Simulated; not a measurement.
InAs (zinc blende, F-43m) is relaxed with DFT-r²SCAN with PAW potentials. What lattice parameters of the conventional cell result?

a = 6.108 Å.

Is it a metal or does it have a gap at this level?

A gap of 0.08 eV, direct.

Measured, for comparison: gap (eV) 0.44 [E0, Γ; static lattice; as given in arXiv:2302.06325] against 0.08; a (Å) 6.047 [static lattice; 0 K; as given in Daniel Mejia-Rodriguez, S. B. Trickey, Physical review. B. (2018), arXiv:1807.09216] against 6.108. The calculation is for a static lattice.

The r²SCAN relaxation kept the symmetry of its start. Scalar-relativistic: spin–orbit coupling is off unless named, which matters more the heavier the elements.

Potentials: the earlier of the program's two PAW sets. The files were generated under PBE; for other functionals the program regenerates the frozen cores, and for LDA and PBEsol the local potential too.
